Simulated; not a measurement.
# Al2HO+ (quintet): trial inputs and their diagnosis

3 inputs are run for Al2HO+ (quintet) as typed; the log has to tell whether the result can be used and what must change.

Program: an electronic-structure code, Gaussian basis. Level of theory: the settings change from run to run. These are calculated values, not measurements.

17 further runs of the same task are left out: 5 that didn't finish, 12 set aside as unsound or not needed.

## Step 1: What is computed

The geometry is a PBE0/def2-TZVP stationary point (not a proven minimum) of the parent state, kept for this charge and spin.

4 atoms, charge 1, spin multiplicity 5.

Atoms are counted from 1 here; the program's logs count them from 0.

Bond lengths: Al1–O2 1.691 Å, Al1–H4 1.610 Å, O2–Al3 1.688 Å. Angles: O2–Al1–H4 116.0°, Al1–O2–Al3 173.6°.

## Step 2: Try 1

Input file in.yaml:

```yaml
crystal:
  periodic: [false, false, false]
  atoms:
    - {symbol: Al, position_ang: [0.050000, 0.354822, -0.034166]}
    - {symbol: O, position_ang: [0.000000, 0.054822, -0.034166]}
    - {symbol: Al, position_ang: [0.000000, 0.031868, -1.721810]}
    - {symbol: H, position_ang: [0.000000, 1.258991, 2.494483]}
basis:
  gaussian: {orbitals: 6-31G}
total_charge: 1
magnetization: {spin_polarized: false, initial_magnetization: 4}
correlation: {method: mp2, electrons: valence}
accuracy: high
scf: {lower_state_search: off}
```

Launch:

```console
dft run in.yaml --threads 1 --pin off --events-out ev --progress --plain --max-ram 2393MiB
```

The log of the run:

```text
Functional definition: HF
  name "HF"
  cite "Fock, Z. Phys. 61, 126 (1930) doi:10.1007/BF01340294"
  parent pbe
  exchange = exact_x
  correlation = 0
these checks for a lower state are left out or cut short: stability, starts, cluster_reference, orbital_swaps, neighbouring_geometries, increment
751 factors; integrals over basis functions are off by at most 3.7e-9 eV
mean field evaluation 1: about -13996.3173 eV, gradient 4.7e1 eV
mean field evaluation 2: about -13997.5725 eV, gradient 4.6e1 eV
mean field evaluation 4: about -14003.8874 eV, gradient 6.9e0 eV
mean field evaluation 8: about -14004.2491 eV, gradient 4.0e-1 eV
mean field -14004.26363344 eV, -514.6471960981 hartree, gradient 2.5e-8 eV, S^2 6.000000; 0 other end points of the search recorded, 0 dependent functions left out
11 core orbitals not correlated: weight in the atoms' cores, before any rotation towards them, 0.847 or more for the frozen orbitals, at most 0.142 for the correlated occupied ones
reference -14004.26363344 eV, -514.6471960981 hartree; 8, 4 occupied and 18, 22 virtual orbitals, 751 factors
second order -2.04111008 eV of doubles, -0.05628206 eV of singles
Total energy: -14006.36102558 eV, -514.7242738375 hartree
Checks for a lower state left out: stability, starts, cluster_reference, orbital_swaps, neighbouring_geometries, increment
```

Run time: 0.54 s. Hardware: 1 thread of Arm Neoverse V2, shared host.

Diagnosis: The run converged, which proves nothing about the input. One atom lies on top of another. The shortest distance is 0.30 Å, against 1.61 Å in the geometry of step 1. Its energy belongs to another geometry. Fix: restore its position.

## Step 3: Try 2

Input file in.yaml:

```yaml
crystal:
  periodic: [false, false, false]
  atoms:
    - {symbol: Al, position_ang: [0.000000, -0.111408, 1.648884]}
    - {symbol: O, position_ang: [0.000000, 0.054822, -0.034166]}
    - {symbol: Al, position_ang: [0.000000, 0.031868, -1.721810]}
    - {symbol: H, position_ang: [0.000000, 1.258991, 2.494483]}
basis:
  gaussian: {orbitals: STO-3G, fitting: {mean_field: def2-universal-jkfit}, point_charges: [{charge: 0.50, position_ang: [4.941, -0.522, 0.589]}]}
total_charge: 1
magnetization: {spin_polarized: false, initial_magnetization: 4}
correlation: {method: fic_mrcisd_q_relaxed, electrons: all, active_space: {window: {electrons: 8, orbitals: 8}, states: [{multiplicity: 5, weights: [1, 1, 1, 0.5]}, {multiplicity: 7, weights: [1]}]}}
multiplicity: 3
```

Same command.

The log of the run:

```text
Error: YAML parse error: error: line 13 column 1: unknown field `multiplicity`, expected one of crystal, accuracy, basis, kpoints, hamiltonian, magnetization, projection, total_charge, correlation, batch, efield, external_charges, scf, relax, neb, saddle, md, ramp, phonons, dielectric, real_time, elastic, magnetic_configurations, gw, evaluate, workflow, output, checkpoint, execution
  --> <input>:13:1
   |
11 | magnetization: {spin_polarized: false, initial_magnetization: 4}
12 | correlation: {method: fic_mrcisd_q_relaxed, electrons: all, activ…
13 | multiplicity: 3
   | ^ unknown field `multiplicity`, expected one of crystal, accuracy, basis, kpoints, hamiltonian, magnetization, projection, total_charge, correlation, batch, efield, external_charges, scf, relax, neb, saddle, md, ramp, phonons, dielectric, real_time, elastic, magnetic_configurations, gw, evaluate, workflow, output, checkpoint, execution
```

It took 0.03 s on 1 thread of Arm Neoverse V2, shared host.

What is wrong: The run was refused. The input holds a key that the program doesn't read here. To mend it, remove it or spell it as the reference does.

## Step 4: Try 3

Input file in.yaml:

```yaml
crystal:
  periodic: [false, false, false]
  atoms:
    - {symbol: Al, position_ang: [0.000000, -0.111408, 1.648884]}
    - {symbol: O, position_ang: [0.000000, 0.054822, -0.034166]}
    - {symbol: Al, position_ang: [0.000000, 0.031868, -1.721810]}
    - {symbol: H, position_ang: [0.000000, 1.258991, 2.494483]}
basis:
  gaussian: {orbitals: 6-31G}
total_charge: 1
magnetization: {spin_polarized: false, initial_magnetization: 4}
correlation: {method: sc_nevpt2, electrons: outside_noble_gas, active_space: {window: {electrons: 6, orbitals: 6}, states: [{multiplicity: 5, weights: [1, 1]}], root: 2}}
```

Launched as before.

The log of the run:

```text
Error: the active space averages no state 2, counted from zero
```

It took 0.03 s on 1 thread of Arm Neoverse V2, shared host.

What is wrong: The run was refused. The root asked for lies beyond the states averaged. Cure: average more states or name a lower root.

## Step 5: How the runs ended

| try | level | ended | cause | time |
| --- | --- | --- | --- | --- |
| 1 | MP2 on ROHF/6-31G | converged | one atom lies on top of another | 0.54 s |
| 2 | MRCISD+Q(relaxed)(8,8)/STO-3G | refused | the input holds a key that the program doesn't read here | 0.03 s |
| 3 | NEVPT2(6,6)/6-31G | refused | the root asked for lies beyond the states averaged | 0.03 s |

1 converged, 2 refused. The input that converges on a wrong geometry or spin is the dangerous one: no error points at it, so geometry and ⟨S²⟩ have to be checked.
